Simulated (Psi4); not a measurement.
**CHCl3 (chloroform): TPSSh/6-311+G(d,p)**

Aim: the vertical singlet–triplet gap of CHCl3 (chloroform) at TPSSh/6-311+G**, from 2 runs. 

The calculation is run with Psi4 1.11.

**The experiment to reproduce.**

From NIST CCCBDB, for the gas: dipole moment 1.01 D.

How close the calculation comes is told below.

### 1 Starting point

The species is CHCl3 (5 atoms), meant as a singlet with charge 0. SMILES: `ClC(Cl)Cl`. The shape is that of a PBE0-D4/def2-TZVP optimisation.

Bond lengths: Cl1–C2 1.759 Å, C2–Cl3 1.759 Å, C2–Cl4 1.759 Å, C2–H5 1.085 Å. Angles: Cl1–C2–Cl3 111.2°, Cl1–C2–Cl4 111.2°, Cl3–C2–Cl4 111.1°, Cl1–C2–H5 107.7°, Cl3–C2–H5 107.7°, Cl4–C2–H5 107.7°.

### 2 A single-point energy at TPSSh/6-311+G(d,p)

input.inp reads:

```
memory 2200 mb

molecule geom {
  0 1
  Cl    -0.671480     0.393200     1.545220
  C      0.050100     0.086910    -0.029470
  Cl     1.233860    -1.211460     0.056410
  Cl    -1.182490    -0.256800    -1.236530
  H      0.570000     0.988150    -0.335650
  symmetry c1
}

set reference rks
set puream true
set e_convergence 1e-09
set d_convergence 1e-08
set scf_type pk
set dft_radial_points 99
set dft_spherical_points 590

e, wfn = energy("tpssh/6-311+G**", return_wfn=True)
```

Command:

```console
$ psi4 input.inp input.out -n 1
```

input.out:

```text
[...]
  Running in c1 symmetry.
[...]
  Nuclear repulsion =  264.654464523761646
[...]
  Multiplicity = 1
[...]
  Nalpha       = 29
  Nbeta        = 29
[...]
    Number of basis functions: 118
[...]
   @RKS iter   1: -1419.30510995646500    1.05964e-01   3.64342e-03 ADIIS/DIIS
[...]
   @RKS iter  10: -1419.38148432339972    1.36424e-12   3.18569e-09 DIIS
[...]
    Orbital Energies [Eh]
    ---------------------
    Doubly Occupied:
       1A   -101.423534     2A   -101.423521     3A   -101.423518
       4A    -10.301872     5A     -9.413221     6A     -9.413209
       7A     -9.413189     8A     -7.164691     9A     -7.164677
      10A     -7.164675    11A     -7.152933    12A     -7.152920
      13A     -7.152917    14A     -7.152812    15A     -7.152799
      16A     -7.152796    17A     -0.938056    18A     -0.830287
      19A     -0.830270    20A     -0.643638    21A     -0.506055
      22A     -0.472754    23A     -0.472746    24A     -0.348851
      25A     -0.348850    26A     -0.320916    27A     -0.320909
      28A     -0.317390    29A     -0.302065
[...]
  @RKS Final Energy: -1419.38148432339972
   => Energetics <=
    Nuclear Repulsion Energy =            264.6544645237616464
    One-Electron Energy =               -2484.6686809216280380
    Two-Electron Energy =                 882.3949501653816014
    DFT Exchange-Correlation Energy =     -81.7622180909151268
    Empirical Dispersion Energy =           0.0000000000000000
    VV10 Nonlocal Energy =                  0.0000000000000000
    Total Energy =                      -1419.3814843233999454
[...]
 Multipole Moments:
 ------------------------------------------------------------------------------------
     Multipole            Electronic (a.u.)      Nuclear  (a.u.)        Total (a.u.)
 ------------------------------------------------------------------------------------
 L = 1.  Multiply by 2.5417464519 to convert [e a0] to [Debye]
 Dipole X            :         -0.5645598            0.7874166            0.2228569
 Dipole Y            :         -0.9785526            1.3650882            0.3865356
 Dipole Z            :          0.3325320           -0.4636501           -0.1311181
 Magnitude           :                                                    0.4650451
[...]
```

It took 46 s on 1 thread of AMD EPYC 7R43 (Zen 3), shared host; peak memory 0.66 GiB.

### 3 The triplet at the same level

run.py reads:

```python
import psi4

psi4.set_memory(2200000000)
psi4.set_num_threads(1)
psi4.core.set_output_file('chcl3.out', False)

molecule = psi4.geometry("""
0 3
Cl
C 1 1.759017
Cl 2 1.759099 1 111.15337
Cl 2 1.759093 1 111.15318 3 124.3709
H 2 1.084562 1 107.73859 4 117.81473
units angstrom
symmetry c1
""")

psi4.set_options({
    'basis': '6-311+G**',
    'reference': 'uks',
    'puream': True,
    'e_convergence': 1e-09,
    'd_convergence': 1e-08,
    'scf_type': 'pk',
    'dft_radial_points': 99,
    'dft_spherical_points': 590,
    'maxiter': 100,
})

result, w = psi4.energy('tpssh', return_wfn=True)
psi4.oeprop(w, 'MAYER_INDICES', 'MULLIKEN_CHARGES', 'DIPOLE')
print(f'tpssh energy: {result:.10f} Eh')
```

Command:

```console
$ python run.py
```

chcl3.out:

```text
[...]
  Running in c1 symmetry.
[...]
  Nuclear repulsion =  264.654438416684343
[...]
  Multiplicity = 3
[...]
  Nalpha       = 30
  Nbeta        = 28
[...]
    Number of basis functions: 118
[...]
   @UKS iter   1: -1419.03697934184902    3.74094e-01   4.56256e-03 DIIS/ADIIS
[...]
   @UKS iter  14: -1419.16775388485416   -4.09273e-12   9.93706e-09 DIIS
[...]
   @S^2 Observed:                2.004306249E+00
[...]
    Orbital Energies [Eh]
    ---------------------
    Alpha Occupied:
       1A   -101.447152     2A   -101.447151     3A   -101.447134
       4A    -10.239395     5A     -9.434528     6A     -9.434521
       7A     -9.434499     8A     -7.182650     9A     -7.182650
      10A     -7.182638    11A     -7.182006    12A     -7.182005
      13A     -7.181983    14A     -7.172663    15A     -7.172663
      16A     -7.172650    17A     -0.946280    18A     -0.850193
      19A     -0.850189    20A     -0.652604    21A     -0.507559
      22A     -0.481972    23A     -0.481967    24A     -0.378330
      25A     -0.378310    26A     -0.340604    27A     -0.338635
      28A     -0.338629    29A     -0.329325    30A     -0.096253
    Alpha Virtual:
[...]
  @UKS Final Energy: -1419.16775388485416
   => Energetics <=
    Nuclear Repulsion Energy =            264.6544384166843429
    One-Electron Energy =               -2483.8451768325121520
    Two-Electron Energy =                 881.7696581515493790
    DFT Exchange-Correlation Energy =     -81.7466736205757485
    Empirical Dispersion Energy =           0.0000000000000000
    VV10 Nonlocal Energy =                  0.0000000000000000
    Total Energy =                      -1419.1677538848541644
[...]
 Multipole Moments:
 ------------------------------------------------------------------------------------
     Multipole            Electronic (a.u.)      Nuclear  (a.u.)        Total (a.u.)
 ------------------------------------------------------------------------------------
 L = 1.  Multiply by 2.5417464519 to convert [e a0] to [Debye]
 Dipole X            :          1.0512110           -1.3838614           -0.3326505
 Dipole Y            :         -0.5545650            0.7300744            0.1755094
 Dipole Z            :         -0.3802224            0.5003798            0.1201573
 Magnitude           :                                                    0.3948388
[...]
  Mulliken Charges: (a.u.)
   Center  Symbol    Alpha    Beta     Spin     Total
       1    CL     8.82105  8.10468  0.71637  0.07426
       2     C     3.19698  3.35038 -0.15339 -0.54736
       3    CL     8.82141  8.10435  0.71706  0.07424
       4    CL     8.82138  8.10437  0.71700  0.07425
       5     H     0.33918  0.33622  0.00296  0.32460
   Total alpha = 30.00000, Total beta = 28.00000, Total charge =  0.00000
  Mayer Bond Indices:
  Total Bond Index:
[...]
```

The script printed:

```text
tpssh energy: -1419.1677538849 Eh
```

Wall time 2.1 min (1 thread of AMD EPYC 7R43 (Zen 3), shared host); peak memory 0.67 GiB.

### 4 Outcome

Level: TPSSh/6-311+G**.

| quantity | value |
| --- | --- |
| singlet: total energy | -1419.38148 Eh |
| singlet: dipole moment | 1.18 D |
| singlet: HOMO energy | -8.22 eV |
| singlet: LUMO energy | -1.50 eV |
| singlet: HOMO–LUMO gap | 6.72 eV |
| triplet: total energy | -1419.16775 Eh |
| triplet: dipole moment | 1.00 D |
| triplet: HOMO energy (highest over α and β) | -2.62 eV |
| triplet: ⟨S²⟩ | 2.004 |
| vertical energy of the triplet above the singlet | 5.816 eV |

What this shows: At this shape the triplet lies 5.82 eV (134 kcal/mol) above the singlet. At TPSSh/6-311+G**: The measured dipole moment is 1.01 D (NIST CCCBDB); the computed value is 0.17 D (17 %) too high. Mulliken charges (triplet) run from -0.55 on C2 to +0.32 on H5; in a basis this large or diffuse they mean little.
